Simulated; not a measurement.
# AlHF (doublet): PBE, BLYP, r2SCAN, PBE0, B3LYP, wB97M-V, B2PLYP, RPA-PBE over vertical spin and charge gaps, 6-31G, part 2 of 3

Gaussian basis; 6-31G, all electrons in the functionals, frozen cores in the correlation of double hybrids and RPA.

## 13. PBE0, charge 0, quartet

Input file in.yaml:

```yaml
crystal:
  periodic: [false, false, false]
  atoms:
    - {symbol: Al, position_ang: [0.000000, -0.115297, 0.645226]}
    - {symbol: F, position_ang: [0.000000, 0.098231, -0.996846]}
    - {symbol: H, position_ang: [0.000000, 1.234843, 1.517246]}
basis:
  gaussian: {orbitals: 6-31G}
magnetization: {spin_polarized: true, initial_magnetization: 3}
hamiltonian: {xc: {name: PBE0}}
output: {orbitals: {seedname: orbitals}}
```

On the command line:

```sh
$ dft run in.yaml --threads 1 --pin off --events-out ev --progress --plain --max-ram 4096MiB --backend cpu
```

The program printed (excerpt; [...] marks lines left out):

```text
Functional definition: PBE0
  name "PBE0"
  cite "Adamo & Barone, J. Chem. Phys. 110, 6158 (1999) doi:10.1063/1.478522"
  cite "Perdew, Burke & Ernzerhof, Phys. Rev. Lett. 77, 3865 (1996) doi:10.1103/PhysRevLett.77.3865"
  parent pbe
[...]
248 factors; integrals over basis functions are off by at most 2.4e-4 eV
[...]
mean field -9317.08057452 eV, -342.3963957695 hartree, gradient 1.7e-5 eV, S^2 3.754813; 3 other end points of the search recorded, 0 dependent functions left out
reference -9317.08060583 eV, -342.3963969202 hartree; 13, 10 occupied and 11, 14 virtual orbitals, 248 factors
Total energy: -9317.08060583 eV, -342.3963969202 hartree
```

Wall time 0.79 s (1 thread of AMD EPYC 7R13, shared host).

From the report: ⟨S²⟩ of the determinant 3.755 (pure quartet: 3.75).

From charge 0, doublet: +138.4 kcal/mol.

## 14. PBE0, charge 1, singlet

in.yaml: that of step 13 with these lines changed.

```diff
@@ -8,4 +8,4 @@
   gaussian: {orbitals: 6-31G}
-magnetization: {spin_polarized: true, initial_magnetization: 3}
+total_charge: 1
 hamiltonian: {xc: {name: PBE0}}
-output: {orbitals: {seedname: orbitals}}
+output: {forces: true, orbitals: {seedname: orbitals}}
```

The command is unchanged.

The program printed (excerpt; [...] marks lines left out):

```text
Functional definition: PBE0
  name "PBE0"
  cite "Adamo & Barone, J. Chem. Phys. 110, 6158 (1999) doi:10.1063/1.478522"
  cite "Perdew, Burke & Ernzerhof, Phys. Rev. Lett. 77, 3865 (1996) doi:10.1103/PhysRevLett.77.3865"
  parent pbe
[...]
248 factors; integrals over basis functions are off by at most 2.4e-4 eV
[...]
reference -9314.41541392 eV, -342.2984529241 hartree; 11, 11 occupied and 13, 13 virtual orbitals, 248 factors
Total energy: -9314.41541392 eV, -342.2984529241 hartree
Atom 0 at     0.000000    -0.115297     0.645226 Å, force     0.000000     1.456411     0.154060 eV/Å
Atom 1 at     0.000000     0.098231    -0.996846 Å, force    -0.000000    -0.771950    -0.773120 eV/Å
Atom 2 at     0.000000     1.234843     1.517246 Å, force     0.000000    -0.684461     0.619060 eV/Å
Dipole moment:    -0.000000    -0.453169     1.163864 e Å
```

Wall time 0.36 s (1 thread of AMD EPYC 7R13, shared host).

From charge 0, doublet: +199.9 kcal/mol.

## 15. PBE0, charge 1, triplet

in.yaml: that of step 14 with these lines changed.

```diff
@@ -9,3 +9,4 @@
 total_charge: 1
+magnetization: {spin_polarized: true, initial_magnetization: 2}
 hamiltonian: {xc: {name: PBE0}}
-output: {forces: true, orbitals: {seedname: orbitals}}
+output: {orbitals: {seedname: orbitals}}
```

The command is unchanged.

The program printed (excerpt; [...] marks lines left out):

```text
Functional definition: PBE0
  name "PBE0"
  cite "Adamo & Barone, J. Chem. Phys. 110, 6158 (1999) doi:10.1063/1.478522"
  cite "Perdew, Burke & Ernzerhof, Phys. Rev. Lett. 77, 3865 (1996) doi:10.1103/PhysRevLett.77.3865"
  parent pbe
[...]
248 factors; integrals over basis functions are off by at most 2.4e-4 eV
[...]
mean field -9310.64971503 eV, -342.1600660423 hartree, gradient 6.0e-5 eV, S^2 2.009759; 2 other end points of the search recorded, 0 dependent functions left out
reference -9310.64974698 eV, -342.1600672166 hartree; 12, 10 occupied and 12, 14 virtual orbitals, 248 factors
Total energy: -9310.64974698 eV, -342.1600672166 hartree
```

Run time: 0.66 s. Hardware: 1 thread of AMD EPYC 7R13, shared host.

From the report: ⟨S²⟩ of the determinant 2.010 (pure triplet: 2.00).

From charge 0, doublet: +286.7 kcal/mol.

## 16. B3LYP, charge 0, doublet

in.yaml: that of step 15 with these lines changed.

```diff
@@ -8,5 +8,3 @@
   gaussian: {orbitals: 6-31G}
-total_charge: 1
-magnetization: {spin_polarized: true, initial_magnetization: 2}
-hamiltonian: {xc: {name: PBE0}}
-output: {orbitals: {seedname: orbitals}}
+magnetization: {spin_polarized: true, initial_magnetization: 1}
+hamiltonian: {xc: {name: B3LYP}}
```

Launched as before.

The program printed (excerpt; [...] marks lines left out):

```text
Functional definition: B3LYP
  name "B3LYP"
  cite "Stephens, Devlin, Chabalowski & Frisch, J. Phys. Chem. 98, 11623 (1994) doi:10.1021/j100096a001"
  cite "Becke, Phys. Rev. A 38, 3098 (1988) doi:10.1103/PhysRevA.38.3098"
  cite "Lee, Yang & Parr, Phys. Rev. B 37, 785 (1988) doi:10.1103/PhysRevB.37.785"
  cite "Vosko, Wilk & Nusair, Can. J. Phys. 58, 1200 (1980) doi:10.1139/p80-159"
[...]
248 factors; integrals over basis functions are off by at most 2.4e-4 eV
[...]
mean field -9329.46133004 eV, -342.8513801428 hartree, gradient 3.1e-5 eV, S^2 0.752738; 0 other end points of the search recorded, 0 dependent functions left out
reference -9329.46152922 eV, -342.8513874628 hartree; 12, 11 occupied and 12, 13 virtual orbitals, 248 factors
Total energy: -9329.46152922 eV, -342.8513874628 hartree
```

Run time: 0.54 s. Hardware: 1 thread of AMD EPYC 7R13, shared host.

From the report: ⟨S²⟩ of the determinant 0.753 (pure doublet: 0.75).

## 17. B3LYP, charge 0, quartet

in.yaml: that of step 16 with these lines changed.

```diff
@@ -8,3 +8,3 @@
   gaussian: {orbitals: 6-31G}
-magnetization: {spin_polarized: true, initial_magnetization: 1}
+magnetization: {spin_polarized: true, initial_magnetization: 3}
 hamiltonian: {xc: {name: B3LYP}}
```

Same command.

The program printed (excerpt; [...] marks lines left out):

```text
Functional definition: B3LYP
  name "B3LYP"
  cite "Stephens, Devlin, Chabalowski & Frisch, J. Phys. Chem. 98, 11623 (1994) doi:10.1021/j100096a001"
  cite "Becke, Phys. Rev. A 38, 3098 (1988) doi:10.1103/PhysRevA.38.3098"
  cite "Lee, Yang & Parr, Phys. Rev. B 37, 785 (1988) doi:10.1103/PhysRevB.37.785"
  cite "Vosko, Wilk & Nusair, Can. J. Phys. 58, 1200 (1980) doi:10.1139/p80-159"
[...]
248 factors; integrals over basis functions are off by at most 2.4e-4 eV
[...]
mean field -9323.27660949 eV, -342.6240958548 hartree, gradient 1.0e-5 eV, S^2 3.755499; 3 other end points of the search recorded, 0 dependent functions left out
reference -9323.27681797 eV, -342.6241035166 hartree; 13, 10 occupied and 11, 14 virtual orbitals, 248 factors
Total energy: -9323.27681797 eV, -342.6241035166 hartree
```

Run time: 0.79 s. Hardware: 1 thread of AMD EPYC 7R13, shared host.

From the report: ⟨S²⟩ of the determinant 3.755 (pure quartet: 3.75).

From charge 0, doublet: +142.6 kcal/mol.

## 18. B3LYP, charge 1, singlet

in.yaml: that of step 17 with these lines changed.

```diff
@@ -8,3 +8,3 @@
   gaussian: {orbitals: 6-31G}
-magnetization: {spin_polarized: true, initial_magnetization: 3}
+total_charge: 1
 hamiltonian: {xc: {name: B3LYP}}
```

The command is unchanged.

The program printed (excerpt; [...] marks lines left out):

```text
Functional definition: B3LYP
  name "B3LYP"
  cite "Stephens, Devlin, Chabalowski & Frisch, J. Phys. Chem. 98, 11623 (1994) doi:10.1021/j100096a001"
  cite "Becke, Phys. Rev. A 38, 3098 (1988) doi:10.1103/PhysRevA.38.3098"
  cite "Lee, Yang & Parr, Phys. Rev. B 37, 785 (1988) doi:10.1103/PhysRevB.37.785"
  cite "Vosko, Wilk & Nusair, Can. J. Phys. 58, 1200 (1980) doi:10.1139/p80-159"
[...]
248 factors; integrals over basis functions are off by at most 2.4e-4 eV
[...]
mean field -9320.81024012 eV, -342.5334584522 hartree, gradient 3.1e-5 eV, S^2 0.000000; 0 other end points of the search recorded, 0 dependent functions left out
reference -9320.81044294 eV, -342.5334659057 hartree; 11, 11 occupied and 13, 13 virtual orbitals, 248 factors
Total energy: -9320.81044294 eV, -342.5334659057 hartree
```

It took 0.3 s on 1 thread of AMD EPYC 7R13, shared host.

From charge 0, doublet: +199.5 kcal/mol.

## 19. B3LYP, charge 1, triplet

in.yaml: that of step 18 with these lines changed.

```diff
@@ -9,2 +9,3 @@
 total_charge: 1
+magnetization: {spin_polarized: true, initial_magnetization: 2}
 hamiltonian: {xc: {name: B3LYP}}
```

Launched as before.

The program printed (excerpt; [...] marks lines left out):

```text
Functional definition: B3LYP
  name "B3LYP"
  cite "Stephens, Devlin, Chabalowski & Frisch, J. Phys. Chem. 98, 11623 (1994) doi:10.1021/j100096a001"
  cite "Becke, Phys. Rev. A 38, 3098 (1988) doi:10.1103/PhysRevA.38.3098"
  cite "Lee, Yang & Parr, Phys. Rev. B 37, 785 (1988) doi:10.1103/PhysRevB.37.785"
  cite "Vosko, Wilk & Nusair, Can. J. Phys. 58, 1200 (1980) doi:10.1139/p80-159"
[...]
248 factors; integrals over basis functions are off by at most 2.4e-4 eV
[...]
mean field -9316.98465012 eV, -342.3928706127 hartree, gradient 1.7e-5 eV, S^2 2.008908; 3 other end points of the search recorded, 0 dependent functions left out
reference -9316.98484780 eV, -342.3928778775 hartree; 12, 10 occupied and 12, 14 virtual orbitals, 248 factors
Total energy: -9316.98484780 eV, -342.3928778775 hartree
```

Run time: 0.69 s. Hardware: 1 thread of AMD EPYC 7R13, shared host.

From the report: ⟨S²⟩ of the determinant 2.009 (pure triplet: 2.00).

From charge 0, doublet: +287.7 kcal/mol.

## 20. wB97M-V, charge 0, doublet

in.yaml: that of step 19 with these lines changed.

```diff
@@ -8,4 +8,4 @@
   gaussian: {orbitals: 6-31G}
-total_charge: 1
-magnetization: {spin_polarized: true, initial_magnetization: 2}
-hamiltonian: {xc: {name: B3LYP}}
+magnetization: {spin_polarized: true, initial_magnetization: 1}
+hamiltonian: {xc: {name: wB97M-V}}
+output: {forces: true, orbitals: {seedname: orbitals}}
```

Launched as before.

The program printed:

```text
Functional definition: wB97M-V
  name "wB97M-V"
  cite "Mardirossian & Head-Gordon, J. Chem. Phys. 144, 214110 (2016) doi:10.1063/1.4952647"
  cite "Becke, J. Chem. Phys. 107, 8554 (1997) doi:10.1063/1.475007"
  cite "Vydrov & Van Voorhis, J. Chem. Phys. 133, 244103 (2010) doi:10.1063/1.3521275"
  # Of w^i u^j: cxij and so on, Table III.
  parameter omega = 0.3/bohr
  parameter cx = 0.15
  parameter cx01 = 1.007
  parameter cx10 = 0.259
  parameter css00 = 0.443
  parameter css04 = -1.437
  parameter css10 = -4.535
  parameter css20 = -3.390
  parameter css43 = 4.278
  parameter cos00 = 1.000
  parameter cos10 = 1.358
  parameter cos20 = 2.924
  parameter cos21 = -8.812
  parameter cos60 = -1.390
  parameter cos61 = 9.142
  parameter b = 6.0
  parameter c = 0.01
  gx(w, u) = 1 - cx + cx01*u + cx10*w
  gss(w, u) = css00 + css04*u^4 + css10*w + css20*w^2 + css43*w^4*u^3
  gos(w, u) = cos00 + cos10*w + (cos20 + cos21*u)*w^2 + (cos60 + cos61*u)*w^6
  exchange = spin_sum(e_x_unif_sr(omega)*gx(b97_w, b97_u_x)) + cx*exact_x_sr(omega) + exact_x_lr(omega)
  correlation = spin_sum(e_c_pw_mod_same_spin*gss(b97_w, b97_u_same))
      + integral(e_c_pw_mod_opposite_spin*gos(b97_w_opposite, b97_u_opposite)) + vv10(b, c)
248 factors; integrals over basis functions are off by at most 2.4e-4 eV
118 factors; integrals over basis functions are off by at most 6.2e-6 eV
mean field evaluation 1: about -9325.2181 eV, gradient 2.5e1 eV
mean field evaluation 2: about -9324.1921 eV, gradient 3.4e1 eV
mean field evaluation 4: about -9327.5744 eV, gradient 4.0e-1 eV
mean field evaluation 8: about -9327.5935 eV, gradient 4.7e-2 eV
mean field evaluation 16: about -9327.5936 eV, gradient 3.1e-5 eV
mean field -9327.59355963 eV, -342.7827408466 hartree, gradient 3.1e-5 eV, S^2 0.752313; 0 other end points of the search recorded, 0 dependent functions left out
the calculation of the forces begins
reference -9327.59360173 eV, -342.7827423937 hartree; 12, 11 occupied and 12, 13 virtual orbitals, 248 factors
Total energy: -9327.59360173 eV, -342.7827423937 hartree
Atom 0 at     0.000000    -0.115297     0.645226 Å, force    -0.000000    -0.482108     1.739927 eV/Å
Atom 1 at     0.000000     0.098231    -0.996846 Å, force     0.000000     0.246189    -1.892123 eV/Å
Atom 2 at     0.000000     1.234843     1.517246 Å, force     0.000000     0.235919     0.152196 eV/Å
Dipole moment:    -0.000000    -0.135159     0.397069 e Å
```

Wall time 2.6 s (1 thread of AMD EPYC 7R13, shared host).

From the report: ⟨S²⟩ of the determinant 0.752 (pure doublet: 0.75).

## 21. wB97M-V, charge 0, quartet

in.yaml: that of step 20 with these lines changed.

```diff
@@ -8,4 +8,4 @@
   gaussian: {orbitals: 6-31G}
-magnetization: {spin_polarized: true, initial_magnetization: 1}
+magnetization: {spin_polarized: true, initial_magnetization: 3}
 hamiltonian: {xc: {name: wB97M-V}}
-output: {forces: true, orbitals: {seedname: orbitals}}
+output: {orbitals: {seedname: orbitals}}
```

Same command.

The program printed (excerpt; [...] marks lines left out):

```text
Functional definition: wB97M-V
  name "wB97M-V"
  cite "Mardirossian & Head-Gordon, J. Chem. Phys. 144, 214110 (2016) doi:10.1063/1.4952647"
  cite "Becke, J. Chem. Phys. 107, 8554 (1997) doi:10.1063/1.475007"
  cite "Vydrov & Van Voorhis, J. Chem. Phys. 133, 244103 (2010) doi:10.1063/1.3521275"
  # Of w^i u^j: cxij and so on, Table III.
[...]
  gx(w, u) = 1 - cx + cx01*u + cx10*w
[...]
248 factors; integrals over basis functions are off by at most 2.4e-4 eV
118 factors; integrals over basis functions are off by at most 6.2e-6 eV
[...]
mean field -9321.10903326 eV, -342.5444388977 hartree, gradient 2.9e-5 eV, S^2 3.755223; 3 other end points of the search recorded, 0 dependent functions left out
reference -9321.10907139 eV, -342.5444402990 hartree; 13, 10 occupied and 11, 14 virtual orbitals, 248 factors
Total energy: -9321.10907139 eV, -342.5444402990 hartree
```

Run time: 3.2 s. Hardware: 1 thread of AMD EPYC 7R13, shared host.

From the report: ⟨S²⟩ of the determinant 3.755 (pure quartet: 3.75).

From charge 0, doublet: +149.5 kcal/mol.

## 22. wB97M-V, charge 1, singlet

in.yaml: that of step 21 with these lines changed.

```diff
@@ -8,4 +8,4 @@
   gaussian: {orbitals: 6-31G}
-magnetization: {spin_polarized: true, initial_magnetization: 3}
+total_charge: 1
 hamiltonian: {xc: {name: wB97M-V}}
-output: {orbitals: {seedname: orbitals}}
+output: {forces: true, orbitals: {seedname: orbitals}}
```

Launched as before.

The program printed (excerpt; [...] marks lines left out):

```text
Functional definition: wB97M-V
  name "wB97M-V"
  cite "Mardirossian & Head-Gordon, J. Chem. Phys. 144, 214110 (2016) doi:10.1063/1.4952647"
  cite "Becke, J. Chem. Phys. 107, 8554 (1997) doi:10.1063/1.475007"
  cite "Vydrov & Van Voorhis, J. Chem. Phys. 133, 244103 (2010) doi:10.1063/1.3521275"
  # Of w^i u^j: cxij and so on, Table III.
[...]
  gx(w, u) = 1 - cx + cx01*u + cx10*w
[...]
reference -9319.16495209 eV, -342.4729952326 hartree; 11, 11 occupied and 13, 13 virtual orbitals, 248 factors
Total energy: -9319.16495209 eV, -342.4729952326 hartree
Atom 0 at     0.000000    -0.115297     0.645226 Å, force    -0.000000     1.654687     0.221922 eV/Å
Atom 1 at     0.000000     0.098231    -0.996846 Å, force     0.000000    -0.787127    -0.735182 eV/Å
Atom 2 at     0.000000     1.234843     1.517246 Å, force     0.000000    -0.867560     0.513260 eV/Å
Dipole moment:    -0.000000    -0.460158     1.169211 e Å
```

It took 1.3 s on 1 thread of AMD EPYC 7R13, shared host.

From charge 0, doublet: +194.4 kcal/mol.

(Part 2 of 3 ends here.)
